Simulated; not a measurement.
**SiH5 (doublet): one geometry, many settings at distance H1–H2 along a hydrogen transfer = 0.930 Å**

Aim: run SiH5 (doublet) at one geometry under a spread of methods and options, and see what each costs and gives.

The runs use an electronic-structure code, Gaussian basis; the settings change from run to run.

6 further runs of the same task are left out: 1 for a mislabelled method, 4 that didn't finish, 1 set aside as unsound or not needed.

**1. What is computed**

The geometry derives from fragments relaxed apart (PBE0/def2-TZVP) and kept rigid, so it is no stationary point. A hydrogen atom is moved between rigid fragments.

6 atoms, charge 0, spin multiplicity 2.

Atoms are counted from 1 here; the program's logs count them from 0.

Bond lengths: Si3–H4 1.486 Å, Si3–H5 1.486 Å, Si3–H6 1.486 Å. Angles: H4–Si3–H5 111.3°, H4–Si3–H6 111.3°, H5–Si3–H6 111.3°.

**2. MP2 on UHF/cc-pVDZ**

in.yaml

```yaml
crystal:
  periodic: [false, false, false]
  atoms:
    - {symbol: H, position_ang: [-2.729029, 0.000000, -0.000001]}
    - {symbol: H, position_ang: [-1.799029, 0.000000, -0.000001]}
    - {symbol: Si, position_ang: [0.102971, 0.000000, 0.000000]}
    - {symbol: H, position_ang: [0.552945, -1.416253, 0.000000]}
    - {symbol: H, position_ang: [0.552946, 0.708126, -1.226511]}
    - {symbol: H, position_ang: [0.552944, 0.708127, 1.226511]}
basis:
  gaussian: {orbitals: cc-pVDZ}
magnetization: {spin_polarized: true, initial_magnetization: 1}
correlation: {method: mp2, electrons: outside_noble_gas}
output: {forces: true}
```

Started as:

```
> dft run in.yaml --threads 1 --pin off --events-out ev --progress --plain --max-ram 2393MiB
```

Output:

```text
Functional definition: HF
  name "HF"
  cite "Fock, Z. Phys. 61, 126 (1930) doi:10.1007/BF01340294"
  parent pbe
  exchange = exact_x
  correlation = 0
397 factors; integrals over basis functions are off by at most 1.2e-3 eV
mean field evaluation 1: about -7937.3620 eV, gradient 7.6e0 eV
mean field evaluation 2: about -7937.3790 eV, gradient 7.6e0 eV
mean field evaluation 4: about -7938.1562 eV, gradient 8.8e-1 eV
mean field evaluation 8: about -7938.1754 eV, gradient 1.8e-3 eV
mean field -7938.17538388 eV, -291.7225646689 hartree, gradient 6.0e-6 eV, S^2 0.781997; 0 other end points of the search recorded, 0 dependent functions left out
5 core orbitals not correlated: weight in the atoms' cores, before any rotation towards them, 1.000 or more for the frozen orbitals, at most 0.000 for the correlated occupied ones
reference -7938.17538388 eV, -291.7225646689 hartree; 5, 4 occupied and 33, 34 virtual orbitals, 397 factors
second order -3.43553258 eV of doubles, -0.00000000 eV of singles
the calculation of the forces begins
Total energy: -7941.61091646 eV, -291.8488181626 hartree
Atom 0 at    -2.729029     0.000000    -0.000001 Å, force     1.666036     0.000000     0.000001 eV/Å
Atom 1 at    -1.799029     0.000000    -0.000001 Å, force    -2.005381    -0.000000    -0.000001 eV/Å
Atom 2 at     0.102971     0.000000     0.000000 Å, force     0.259660    -0.000001     0.000000 eV/Å
Atom 3 at     0.552945    -1.416253     0.000000 Å, force     0.026562    -0.019549     0.000000 eV/Å
Atom 4 at     0.552946     0.708126    -1.226511 Å, force     0.026562     0.009775    -0.016931 eV/Å
Atom 5 at     0.552944     0.708127     1.226511 Å, force     0.026562     0.009775     0.016931 eV/Å
Dipole moment:     0.052334     0.000000     0.000000 e Å
```

Run time: 0.45 s. Hardware: 1 thread of Arm Neoverse V1, shared host.

From the report: ⟨S²⟩ of the determinant 0.782 (pure doublet: 0.75).

**3. BCCD(T) on ROHF/cc-pVDZ**

in.yaml: that of step 2 with these lines changed.

```diff
@@ -11,4 +11,4 @@
   gaussian: {orbitals: cc-pVDZ}
-magnetization: {spin_polarized: true, initial_magnetization: 1}
-correlation: {method: mp2, electrons: outside_noble_gas}
-output: {forces: true}
+magnetization: {spin_polarized: false, initial_magnetization: 1}
+correlation: {method: bccd_t, electrons: outside_noble_gas}
+scf: {lower_state_search: off}
```

The command is unchanged.

Output (excerpt; [...] marks lines left out):

```text
Functional definition: HF
  name "HF"
  cite "Fock, Z. Phys. 61, 126 (1930) doi:10.1007/BF01340294"
  parent pbe
[...]
397 factors; integrals over basis functions are off by at most 1.2e-3 eV
[...]
mean field -7937.98943080 eV, -291.7157310194 hartree, gradient 2.7e-6 eV, S^2 0.750000; 0 other end points of the search recorded, 0 dependent functions left out
5 core orbitals not correlated: weight in the atoms' cores, before any rotation towards them, 1.000 or more for the frozen orbitals, at most 0.000 for the correlated occupied ones
reference -7937.98943080 eV, -291.7157310194 hartree; 5, 4 occupied and 33, 34 virtual orbitals, 397 factors
second order -3.54969440 eV of doubles, -0.07978028 eV of singles
cycle   1  -4.35690067 eV  change   -7.2e-1 eV  update   6.3e-2
[...]
cycle  10  -4.61097656 eV  change   -5.2e-6 eV  update   7.5e-6
perturbative correction -0.08352188 eV, -0.0030693725 hartree
Total energy: -7942.68392924 eV, -291.8882506549 hartree
Checks for a lower state left out: stability, starts, cluster_reference, orbital_swaps, neighbouring_geometries, increment
```

It took 1 s on 1 thread of Arm Neoverse V1, shared host.

From the report: correlation -4.6945 eV; largest double amplitude 0.04.

**4. BCCD on ROHF/cc-pVDZ**

in.yaml: that of step 3 with these lines changed.

```diff
@@ -12,3 +12,3 @@
 magnetization: {spin_polarized: false, initial_magnetization: 1}
-correlation: {method: bccd_t, electrons: outside_noble_gas}
-scf: {lower_state_search: off}
+correlation: {method: bccd, electrons: outside_noble_gas}
+scf: {lower_state_search: light}
```

Same command.

Output (excerpt; [...] marks lines left out):

```text
Functional definition: HF
  name "HF"
  cite "Fock, Z. Phys. 61, 126 (1930) doi:10.1007/BF01340294"
  parent pbe
[...]
397 factors; integrals over basis functions are off by at most 1.2e-3 eV
[...]
mean field -7937.98943080 eV, -291.7157310194 hartree, gradient 2.7e-6 eV, S^2 0.750000; 0 other end points of the search recorded, 0 dependent functions left out
5 core orbitals not correlated: weight in the atoms' cores, before any rotation towards them, 1.000 or more for the frozen orbitals, at most 0.000 for the correlated occupied ones
reference -7937.98943080 eV, -291.7157310194 hartree; 5, 4 occupied and 33, 34 virtual orbitals, 397 factors
second order -3.54969440 eV of doubles, -0.07978028 eV of singles
cycle   1  -4.35690067 eV  change   -7.2e-1 eV  update   6.3e-2
[...]
cycle  10  -4.61097656 eV  change   -5.2e-6 eV  update   7.5e-6
Total energy: -7942.60040736 eV, -291.8851812824 hartree
```

Run time: 0.87 s. Hardware: 1 thread of Arm Neoverse V1, shared host.

From the report: correlation -4.6110 eV; largest double amplitude 0.04.

**5. NEVPT2(5,4)/6-31G**

in.yaml: that of step 4 with these lines changed.

```diff
@@ -10,5 +10,4 @@
 basis:
-  gaussian: {orbitals: cc-pVDZ}
+  gaussian: {orbitals: 6-31G}
 magnetization: {spin_polarized: false, initial_magnetization: 1}
-correlation: {method: bccd, electrons: outside_noble_gas}
-scf: {lower_state_search: light}
+correlation: {method: sc_nevpt2, electrons: outside_noble_gas, active_space: {window: {electrons: 5, orbitals: 4}}}
```

Launched as before.

Output (excerpt; [...] marks lines left out):

```text
Functional definition: HF
  name "HF"
  cite "Fock, Z. Phys. 61, 126 (1930) doi:10.1007/BF01340294"
  parent pbe
[...]
300 factors; integrals over basis functions are off by at most 6.8e-4 eV
[...]
mean field -7936.26236908 eV, -291.6522626717 hartree, gradient 9.7e-6 eV, S^2 0.750000; 0 other end points of the search recorded, 0 dependent functions left out
reference -7936.26236908 eV, -291.6522626717 hartree; 10, 9 occupied and 13, 14 virtual orbitals, 300 factors
state -7936.97818936 eV, -291.6785685819 hartree
state -7936.97818936 eV, -291.6785685819 hartree; corrected -7938.46780792 eV, -291.7333110544 hartree
state -7936.69237413 eV, -291.6680650658 hartree
state -7936.69237413 eV, -291.6680650658 hartree; corrected -7938.36320350 eV, -291.7294669129 hartree
state -7936.97818936 eV, -291.6785685819 hartree; corrected -7938.46780792 eV, -291.7333110544 hartree
Total energy: -7938.46780792 eV, -291.7333110544 hartree
```

It took 0.36 s on 1 thread of Arm Neoverse V1, shared host.

From the report: 24 determinants; active occupations 2.00, 1.96, 1.00, 0.04.

**6. CCSD(T) on ROHF/def2-mTZVP**

in.yaml: that of step 5 with these lines changed.

```diff
@@ -10,4 +10,5 @@
 basis:
-  gaussian: {orbitals: 6-31G}
+  gaussian: {orbitals: def2-mTZVP}
 magnetization: {spin_polarized: false, initial_magnetization: 1}
-correlation: {method: sc_nevpt2, electrons: outside_noble_gas, active_space: {window: {electrons: 5, orbitals: 4}}}
+correlation: {method: ccsd_t, electrons: valence}
+scf: {lower_state_search: off}
```

Same command.

Output (excerpt; [...] marks lines left out):

```text
Functional definition: HF
  name "HF"
  cite "Fock, Z. Phys. 61, 126 (1930) doi:10.1007/BF01340294"
  parent pbe
[...]
366 factors; integrals over basis functions are off by at most 8.0e-4 eV
[...]
mean field -7937.89484055 eV, -291.7122548920 hartree, gradient 3.0e-6 eV, S^2 0.750000; 0 other end points of the search recorded, 0 dependent functions left out
5 core orbitals not correlated: weight in the atoms' cores, before any rotation towards them, 1.000 or more for the frozen orbitals, at most 0.000 for the correlated occupied ones
reference -7937.89484055 eV, -291.7122548920 hartree; 5, 4 occupied and 27, 28 virtual orbitals, 366 factors
second order -2.53733447 eV of doubles, -0.08224786 eV of singles
cycle   1  -3.17576198 eV  change   -5.5e-1 eV  update   6.5e-2
[...]
cycle  10  -3.46982787 eV  change   -1.3e-6 eV  update   4.5e-6
perturbative correction -0.06881472 eV, -0.0025288943 hartree
Total energy: -7941.43348314 eV, -291.8422976085 hartree
Checks for a lower state left out: stability, starts, cluster_reference, orbital_swaps, neighbouring_geometries, increment
```

Wall time 0.57 s (1 thread of Arm Neoverse V1, shared host).

From the report: correlation -3.5386 eV; T1 0.024; largest double amplitude 0.04.

**7. BCCD on ROHF/cc-pVDZ**

in.yaml: that of step 6 with these lines changed.

```diff
@@ -10,5 +10,5 @@
 basis:
-  gaussian: {orbitals: def2-mTZVP}
+  gaussian: {orbitals: cc-pVDZ}
 magnetization: {spin_polarized: false, initial_magnetization: 1}
-correlation: {method: ccsd_t, electrons: valence}
-scf: {lower_state_search: off}
+correlation: {method: bccd, electrons: valence}
+scf: {omitted_lower_state_checks: [cluster_reference]}
```

The command is unchanged.

Output (excerpt; [...] marks lines left out):

```text
Functional definition: HF
  name "HF"
  cite "Fock, Z. Phys. 61, 126 (1930) doi:10.1007/BF01340294"
  parent pbe
[...]
397 factors; integrals over basis functions are off by at most 1.2e-3 eV
[...]
mean field -7937.98943080 eV, -291.7157310194 hartree, gradient 2.7e-6 eV, S^2 0.750000; 0 other end points of the search recorded, 0 dependent functions left out
5 core orbitals not correlated: weight in the atoms' cores, before any rotation towards them, 1.000 or more for the frozen orbitals, at most 0.000 for the correlated occupied ones
reference -7937.98943080 eV, -291.7157310194 hartree; 5, 4 occupied and 33, 34 virtual orbitals, 397 factors
second order -3.54969440 eV of doubles, -0.07978028 eV of singles
cycle   1  -4.35690067 eV  change   -7.2e-1 eV  update   6.3e-2
[...]
cycle  10  -4.61097656 eV  change   -5.2e-6 eV  update   7.5e-6
Total energy: -7942.60040736 eV, -291.8851812824 hartree
Checks for a lower state left out: cluster_reference
```

Run time: 0.81 s. Hardware: 1 thread of Arm Neoverse V1, shared host.

From the report: correlation -4.6110 eV; largest double amplitude 0.04.

**8. CASSCF(15,9)/6-31G**

in.yaml: that of step 7 with these lines changed.

```diff
@@ -10,5 +10,4 @@
 basis:
-  gaussian: {orbitals: cc-pVDZ}
+  gaussian: {orbitals: 6-31G}
 magnetization: {spin_polarized: false, initial_magnetization: 1}
-correlation: {method: bccd, electrons: valence}
-scf: {omitted_lower_state_checks: [cluster_reference]}
+correlation: {active_space: {window: {electrons: 15, orbitals: 9}, states: [{multiplicity: 2, weights: [1, 1]}], root: 1}}
```

Launched as before.

Output (excerpt; [...] marks lines left out):

```text
Functional definition: HF
  name "HF"
  cite "Fock, Z. Phys. 61, 126 (1930) doi:10.1007/BF01340294"
  parent pbe
[...]
509 factors; integrals over basis functions are off by at most 8.8e-8 eV
[...]
mean field -7936.26249114 eV, -291.6522671573 hartree, gradient 1.0e-5 eV, S^2 0.750000; 0 other end points of the search recorded, 0 dependent functions left out
reference -7936.26249114 eV, -291.6522671573 hartree; 10, 9 occupied and 13, 14 virtual orbitals, 509 factors
state -7936.78501317 eV, -291.6714694880 hartree
state -7930.70224711 eV, -291.4479319582 hartree
[...]
Total energy: -7930.70224711 eV, -291.4479319582 hartree
```

Wall time 4.6 s (1 thread of Arm Neoverse V1, shared host).

From the report: 324 determinants; active occupations (of the averaged states) 2.00, 2.00, 2.00, 2.00, 2.00, 2.00, 1.69, 1.05, 0.26.

**9. The runs in one table**

Where basis and cores are those of an earlier UCCSDT(Q)/cc-pVDZ run (-7942.7068 eV), and the state is the same kind, the miss against it is given.

```tsv
level	correlated	functions	energy (eV)	from UCCSDT(Q) (meV)	time
MP2 on UHF/cc-pVDZ	outside noble gas	43	-7941.6109	1095.9	0.45 s
BCCD(T) on ROHF/cc-pVDZ	outside noble gas	43	-7942.6839	22.9	1 s
BCCD on ROHF/cc-pVDZ	outside noble gas	43	-7942.6004	106.4	0.87 s
NEVPT2(5,4)/6-31G	outside noble gas	23	-7938.4678		0.36 s
CCSD(T) on ROHF/def2-mTZVP	valence	37	-7941.4335		0.57 s
BCCD on ROHF/cc-pVDZ	valence	43	-7942.6004	106.4	0.81 s
CASSCF(15,9)/6-31G (excited root 1 of an average)		23	-7930.7022		4.6 s
```

**10. What came out**

```
quantity                                                     value
    runs                                                         7
quickest                                 NEVPT2(5,4)/6-31G, 0.36 s
 slowest  CASSCF(15,9)/6-31G (excited root 1 of an average), 4.6 s
```

What this shows: Total energies in different bases, with other cores or another treatment of relativity can't be set against each other. CASSCF(15,9)/6-31G (excited root 1 of an average) took 13 times as long as NEVPT2(5,4)/6-31G; the jobs differ in more than the method. Among the correlated runs with a miss given, it spans +23 to +1096 meV.
